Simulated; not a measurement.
# C2H (doublet): from Hartree-Fock to the top rungs at distance C1–C2 = 1.617 Å, 6-31G, part 2 of 2

Gaussian basis; 6-31G, core rule «outside noble gas», up to 2 orbitals frozen. Earlier steps stand in the parts before.

**11. CASSCF and MRCISD+Q, 3 electrons in 3 orbitals**

in.yaml

```yaml
crystal:
  periodic: [false, false, false]
  atoms:
    - {symbol: C, position_ang: [0.000000, 0.000000, 0.183661]}
    - {symbol: C, position_ang: [0.000000, 0.000000, -1.433339]}
    - {symbol: H, position_ang: [0.000000, 0.000000, 1.249678]}
basis:
  gaussian: {orbitals: 6-31G}
magnetization: {spin_polarized: false, initial_magnetization: 1}
correlation: {method: fic_mrcisd_q, electrons: outside_noble_gas, active_space: {window: {electrons: 3, orbitals: 3}}}
```

Launch:

```bash
$ dft run in.yaml --threads 1 --pin off --events-out ev --progress --plain --max-ram 2393MiB
```

Standard output, shortened:

```text
Functional definition: HF
  name "HF"
  cite "Fock, Z. Phys. 61, 126 (1930) doi:10.1007/BF01340294"
  parent pbe
[...]
286 factors; integrals over basis functions are off by at most 2.7e-4 eV
[...]
mean field -2068.25445983 eV, -76.0069494857 hartree, gradient 1.7e-6 eV, S^2 0.750000; 5 other end points of the search recorded, 0 dependent functions left out
reference -2068.25445983 eV, -76.0069494857 hartree; 7, 6 occupied and 13, 14 virtual orbitals, 286 factors
state -2069.72538051 eV, -76.0610048236 hartree
contracted CI cycle   1: correlation 0.00000000 eV, 0.0000000000 hartree, residual 1.39e1 eV
contracted CI cycle   2: correlation -3.49790540 eV, -0.1285456524 hartree, residual 3.14e0 eV
contracted CI cycle   3: correlation -3.72976495 eV, -0.1370663339 hartree, residual 1.08e0 eV
contracted CI cycle   4: correlation -3.75809648 eV, -0.1381074982 hartree, residual 3.42e-1 eV
[...]
contracted CI cycle   4: correlation -4.52053128 eV, -0.1661264602 hartree, residual 5.25e-1 eV
contracted CI cycle   5: correlation -4.52854613 eV, -0.1664210006 hartree, residual 1.94e-1 eV
contracted CI cycle   6: correlation -4.52953366 eV, -0.1664572917 hartree, residual 6.02e-2 eV
contracted CI cycle   7: correlation -4.52962603 eV, -0.1664606863 hartree, residual 2.18e-2 eV
contracted CI cycle   8: correlation -4.52963784 eV, -0.1664611202 hartree, residual 7.78e-3 eV
contracted CI cycle   9: correlation -4.52963933 eV, -0.1664611751 hartree, residual 3.04e-3 eV
contracted CI cycle  10: correlation -4.52963957 eV, -0.1664611840 hartree, residual 1.52e-3 eV
contracted CI cycle  11: correlation -4.52963964 eV, -0.1664611865 hartree, residual 7.96e-4 eV
state -2068.68842908 eV, -76.0228975612 hartree; corrected -2073.80794536 eV, -76.2110363146 hartree
state -2069.72538051 eV, -76.0610048236 hartree; corrected -2073.87239770 eV, -76.2134048941 hartree
Total energy: -2073.87239770 eV, -76.2134048941 hartree
```

It took 0.81 s on 1 thread of Arm Neoverse V1, shared host.

From the report: 5 determinants; active occupations 1.76, 1.00, 0.24.

**12. CASSCF and NEVPT2, 3 electrons in 3 orbitals**

Edit in.yaml of step 11 so:

```diff
@@ -9,2 +9,2 @@
 magnetization: {spin_polarized: false, initial_magnetization: 1}
-correlation: {method: fic_mrcisd_q, electrons: outside_noble_gas, active_space: {window: {electrons: 3, orbitals: 3}}}
+correlation: {method: sc_nevpt2, electrons: outside_noble_gas, active_space: {window: {electrons: 3, orbitals: 3}}}
```

Same command.

Standard output, shortened:

```text
Functional definition: HF
  name "HF"
  cite "Fock, Z. Phys. 61, 126 (1930) doi:10.1007/BF01340294"
  parent pbe
[...]
286 factors; integrals over basis functions are off by at most 2.7e-4 eV
[...]
mean field -2068.25445983 eV, -76.0069494857 hartree, gradient 1.7e-6 eV, S^2 0.750000; 5 other end points of the search recorded, 0 dependent functions left out
reference -2068.25445983 eV, -76.0069494857 hartree; 7, 6 occupied and 13, 14 virtual orbitals, 286 factors
state -2069.72538051 eV, -76.0610048236 hartree
state -2069.72538051 eV, -76.0610048236 hartree; corrected -2072.94364188 eV, -76.1792737475 hartree
state -2068.68842908 eV, -76.0228975612 hartree
state -2068.68842908 eV, -76.0228975612 hartree; corrected -2073.12864614 eV, -76.1860725287 hartree
state -2068.68842908 eV, -76.0228975612 hartree; corrected -2073.12864614 eV, -76.1860725287 hartree
the orbitals are reached from a further start. From the first start the search ends at -2069.72538051 eV, -76.0610048236 hartree
WARN: the results are in doubt because another end's mean lies 1.037 eV lower, and its corrected mean 0.185 eV higher
Total energy: -2073.12864614 eV, -76.1860725287 hartree
In doubt: another end's mean lies 1.037 eV lower, and its corrected mean 0.185 eV higher
```

Run time: 0.45 s. Hardware: 1 thread of Arm Neoverse V1, shared host.

From the report: 4 determinants; active occupations 1.95, 1.00, 0.04. Mind the lines of doubt at the end of the log.

**13. CASSCF and MRCISD+Q, 9 electrons in 9 orbitals**

Edit in.yaml of step 12 so:

```diff
@@ -9,2 +9,2 @@
 magnetization: {spin_polarized: false, initial_magnetization: 1}
-correlation: {method: sc_nevpt2, electrons: outside_noble_gas, active_space: {window: {electrons: 3, orbitals: 3}}}
+correlation: {method: fic_mrcisd_q, electrons: outside_noble_gas, active_space: {window: {electrons: 9, orbitals: 9}, shells: [{species: C, l: s, shell: 2}, {species: C, l: p, shell: 2}, {species: H, l: s, shell: 1}]}}
```

Same command.

Standard output, shortened:

```text
Functional definition: HF
  name "HF"
  cite "Fock, Z. Phys. 61, 126 (1930) doi:10.1007/BF01340294"
  parent pbe
[...]
442 factors; integrals over basis functions are off by at most 5.1e-8 eV
[...]
mean field -2068.25455194 eV, -76.0069528705 hartree, gradient 1.7e-6 eV, S^2 0.750000; 5 other end points of the search recorded, 0 dependent functions left out
reference -2068.25455194 eV, -76.0069528705 hartree; 7, 6 occupied and 13, 14 virtual orbitals, 442 factors
state -2072.66923844 eV, -76.1691896071 hartree
contracted CI cycle   1: correlation 0.00000000 eV, 0.0000000000 hartree, residual 8.77e0 eV
contracted CI cycle   2: correlation -1.26744906 eV, -0.0465778940 hartree, residual 1.88e0 eV
contracted CI cycle   3: correlation -1.32132812 eV, -0.0485579128 hartree, residual 3.83e-1 eV
contracted CI cycle   4: correlation -1.32367525 eV, -0.0486441683 hartree, residual 9.09e-2 eV
contracted CI cycle   5: correlation -1.32379472 eV, -0.0486485585 hartree, residual 2.07e-2 eV
contracted CI cycle   6: correlation -1.32380135 eV, -0.0486488024 hartree, residual 4.91e-3 eV
contracted CI cycle   7: correlation -1.32380171 eV, -0.0486488156 hartree, residual 1.12e-3 eV
state -2072.66923844 eV, -76.1691896071 hartree; corrected -2074.02528223 eV, -76.2190232971 hartree
Total energy: -2074.02528223 eV, -76.2190232971 hartree
Checks for a lower state left out: starts, orbital_swaps
```

It took 4.5 s on 1 thread of Arm Neoverse V1, shared host; peak memory 0.32 GiB.

From the report: 3,960 determinants; active occupations 1.98, 1.97, 1.94, 1.84, 0.97, 0.16, 0.07, 0.06, 0.02.

**14. CASSCF and NEVPT4(SD), 9 electrons in 9 orbitals**

in.yaml

```yaml
crystal:
  periodic: [false, false, false]
  atoms:
    - {symbol: C, position_ang: [0.000000, 0.000000, 0.183661]}
    - {symbol: C, position_ang: [0.000000, 0.000000, -1.433339]}
    - {symbol: H, position_ang: [0.000000, 0.000000, 1.249678]}
basis:
  gaussian: {orbitals: 6-31G}
magnetization: {spin_polarized: false, initial_magnetization: 1}
correlation: {method: fic_nevpt4_sd, electrons: outside_noble_gas, active_space: {window: {electrons: 9, orbitals: 9}, shells: [{species: C, l: s, shell: 2}, {species: C, l: p, shell: 2}, {species: H, l: s, shell: 1}]}}
```

Launched as before.

Standard output, shortened:

```text
Functional definition: HF
  name "HF"
  cite "Fock, Z. Phys. 61, 126 (1930) doi:10.1007/BF01340294"
  parent pbe
[...]
442 factors; integrals over basis functions are off by at most 5.1e-8 eV
[...]
mean field -2068.25455194 eV, -76.0069528705 hartree, gradient 1.7e-6 eV, S^2 0.750000; 5 other end points of the search recorded, 0 dependent functions left out
reference -2068.25455194 eV, -76.0069528705 hartree; 7, 6 occupied and 13, 14 virtual orbitals, 442 factors
state -2072.66923844 eV, -76.1691896071 hartree
state -2072.66923844 eV, -76.1691896071 hartree; corrected -2073.98878482 eV, -76.2176820421 hartree
Total energy: -2073.98878482 eV, -76.2176820421 hartree
Checks for a lower state left out: starts, orbital_swaps
```

It took 4.3 s on 1 thread of Arm Neoverse V1, shared host; peak memory 0.32 GiB.

From the report: 3,960 determinants; active occupations 1.98, 1.97, 1.94, 1.84, 0.97, 0.16, 0.07, 0.06, 0.02.

**15. CASSCF and NEVPT2, 9 electrons in 9 orbitals**

in.yaml

```yaml
crystal:
  periodic: [false, false, false]
  atoms:
    - {symbol: C, position_ang: [0.000000, 0.000000, 0.183661]}
    - {symbol: C, position_ang: [0.000000, 0.000000, -1.433339]}
    - {symbol: H, position_ang: [0.000000, 0.000000, 1.249678]}
basis:
  gaussian: {orbitals: 6-31G}
magnetization: {spin_polarized: false, initial_magnetization: 1}
correlation: {method: sc_nevpt2, electrons: outside_noble_gas, active_space: {window: {electrons: 9, orbitals: 9}, shells: [{species: C, l: s, shell: 2}, {species: C, l: p, shell: 2}, {species: H, l: s, shell: 1}]}}
```

Same command.

Standard output, shortened:

```text
Functional definition: HF
  name "HF"
  cite "Fock, Z. Phys. 61, 126 (1930) doi:10.1007/BF01340294"
  parent pbe
[...]
442 factors; integrals over basis functions are off by at most 5.1e-8 eV
[...]
mean field -2068.25455194 eV, -76.0069528705 hartree, gradient 1.7e-6 eV, S^2 0.750000; 5 other end points of the search recorded, 0 dependent functions left out
reference -2068.25455194 eV, -76.0069528705 hartree; 7, 6 occupied and 13, 14 virtual orbitals, 442 factors
state -2072.66923844 eV, -76.1691896071 hartree
state -2072.66923844 eV, -76.1691896071 hartree; corrected -2073.68445228 eV, -76.2064980274 hartree
Total energy: -2073.68445228 eV, -76.2064980274 hartree
Checks for a lower state left out: starts, orbital_swaps
```

Wall time 3.1 s (1 thread of Arm Neoverse V1, shared host).

From the report: 3,960 determinants; active occupations 1.98, 1.97, 1.94, 1.84, 0.97, 0.16, 0.07, 0.06, 0.02.

**16. Full CI**

in.yaml

```yaml
crystal:
  periodic: [false, false, false]
  atoms:
    - {symbol: C, position_ang: [0.000000, 0.000000, 0.183661]}
    - {symbol: C, position_ang: [0.000000, 0.000000, -1.433339]}
    - {symbol: H, position_ang: [0.000000, 0.000000, 1.249678]}
basis:
  gaussian: {orbitals: 6-31G}
magnetization: {spin_polarized: false, initial_magnetization: 1}
correlation: {method: fci, electrons: outside_noble_gas}
```

Same command.

Standard output, shortened:

```text
Functional definition: HF
  name "HF"
  cite "Fock, Z. Phys. 61, 126 (1930) doi:10.1007/BF01340294"
  parent pbe
[...]
442 factors; integrals over basis functions are off by at most 5.1e-8 eV
[...]
mean field -2068.25455194 eV, -76.0069528705 hartree, gradient 1.7e-6 eV, S^2 0.750000; 5 other end points of the search recorded, 0 dependent functions left out
determinant -2068.25455194 eV, -76.0069528705 hartree, with singles and doubles -2073.67621241 eV, -76.2061952177 hartree
determinant -2065.59075602 eV, -75.9090601762 hartree, with singles and doubles -2072.72614644 eV, -76.1712809376 hartree
unrestricted determinant -2069.38067488 eV, -76.0483371253 hartree, S^2 1.5073
2 core orbitals not correlated: weight in the atoms' cores, before any rotation towards them, 1.000 or more for the frozen orbitals, at most 0.000 for the correlated occupied ones
reference -2068.25455194 eV, -76.0069528705 hartree; 5, 4 occupied and 13, 14 virtual orbitals, 442 factors
state -2074.03319766 eV, -76.2193141837 hartree
Total energy: -2074.03319766 eV, -76.2193141837 hartree
```

It took 1.9 min on 1 thread of Arm Neoverse V1, shared host; peak memory 0.86 GiB.

From the report: 6,554,240 determinants, symmetry B2.

**17. How many determinants matter**

Natural occupations of the FCI state about the gap (report; correlated orbitals 1 to 10): 1.970, 1.958, 1.923, 1.824, 0.962, 0.174, 0.073, 0.059, 0.020, 0.010. The count of effectively unpaired electrons, Σ n²(2 − n)², is 1.27; a single determinant of this spin has 1.

**18. The ladder**

The yardstick is full CI for this spin, exact in this basis with these frozen cores. Rows without a time are mean-field rows or come out of runs for another level: lower rungs of the coupled-cluster runs, CASSCF and MRCISD of the multireference runs, or the Hartree-Fock search. The times of RCCSD(T), UCCSD(T) include forces.

Differences are taken before rounding.

| method | energy from the lowest ROHF (meV) | from FCI (meV) | time |
| --- | --- | --- | --- |
| ROHF | 0.0 | +5778.7 |  |
| UHF | -1126.2 | +4652.6 |  |
| RMP2 | -4813.2 | +965.5 |  |
| UMP2 | -3963.1 | +1815.6 |  |
| CISD | -4969.9 | +808.8 | 0.69 s |
| RCCSD | -5421.9 | +356.9 |  |
| UCCSD | -5469.1 | +309.6 |  |
| RCCSD(T) | -5693.9 | +84.8 | 1.3 s |
| UCCSD(T) | -5667.7 | +111.1 | 1.7 s |
| BCCD(T) | -5691.6 | +87.1 | 1.3 s |
| RCCSDT | -5729.2 | +49.5 |  |
| UCCSDT | -5738.2 | +40.6 |  |
| CISDTQ | -5720.5 | +58.2 | 7.5 s |
| RCCSDT(Q) | -5770.8 | +8.0 | 4.4 s |
| UCCSDT(Q) | -5778.2 | +0.6 | 4.3 s |
| RCCSDTQ | -5770.5 | +8.2 | 42 s |
| CASSCF pair | -1470.9 | +4307.8 |  |
| MRCISD pair | -5233.3 | +545.4 |  |
| MRCISD+Q pair | -5617.9 | +160.8 | 0.81 s |
| CASSCF valence | -4414.8 | +1364.0 |  |
| NEVPT2 valence | -5430.0 | +348.7 | 3.1 s |
| NEVPT4(SD) valence | -5734.3 | +44.4 | 4.3 s |
| MRCISD valence | -5738.6 | +40.2 |  |
| MRCISD+Q valence | -5770.8 | +7.9 | 4.5 s |
| FCI | -5778.7 | 0 | 1.9 min |

Among the levels timed on like hardware and quicker than the yardstick, those that no quicker one beats, quickest first: CISD (0.69 s, +808.8 meV); MRCISD+Q pair (0.81 s, +160.8 meV); RCCSD(T) (1.3 s, +84.8 meV); UCCSDT(Q) (4.3 s, +0.6 meV).

Not comparable, so not listed: CASSCF and NEVPT2, 3 electrons in 3 orbitals (they don't share determinant, frozen orbitals or solution with the rows shown, or repeat one).

The program flags BCCD(T) as in doubt (see the logs), so read those rows with care; the flags are large difference.

**19. What came out**

The summary covers parts 1 to 2.

```
                         quantity                                                                    value
          FCI from the ROHF energy                                                               -5.7787 eV
                    RMP2 from FCI                                                               +965.5 meV
                    UMP2 from FCI                                                              +1815.6 meV
                   RCCSD from FCI                                                               +356.9 meV
                RCCSD(T) from FCI                                                                +84.8 meV
                UCCSD(T) from FCI                                                               +111.1 meV
               RCCSDT(Q) from FCI                                                                 +8.0 meV
               UCCSDT(Q) from FCI                                                                 +0.6 meV
           MRCISD+Q pair from FCI                                                               +160.8 meV
          NEVPT2 valence from FCI                                                               +348.7 meV
      NEVPT4(SD) valence from FCI                                                                +44.4 meV
levels within 1 kcal/mol (43 meV)  UCCSDT, RCCSDT(Q), UCCSDT(Q), RCCSDTQ, MRCISD valence, MRCISD+Q valence
                    T1 diagnostic                                                                    0.043
   effectively unpaired electrons                                                                     1.27
```

RCCSD(T) misses by +84.8 meV, 1.5 % of the correlation energy. CCSD(T) misses by +84.8 meV on the restricted determinant and by +111.1 meV on the unrestricted one; the two need not hold the same state or core. The occupations show static correlation (1.27 effectively unpaired electrons where one determinant has 1). Of the multireference levels listed MRCISD+Q valence comes nearest in total energy (+7.9 meV), which doesn't show that its space is the better one. These misses are within one basis, not against nature; the frozen cores of restricted and unrestricted runs differ, which can shift their rows.

Levels on UHF freeze UHF's core orbitals, full CI those of ROHF, so the U rows can settle a little off it for that reason alone.

With open shells the CI space here admits some higher excitations, so it is larger than plain CISD.

For cost: UCCSDT(Q) gets within 0.6 meV in 4.3 s, where FCI took 1.9 min; the quickest level in the cost chart, CISD, takes 0.69 s and misses by 808.8 meV.
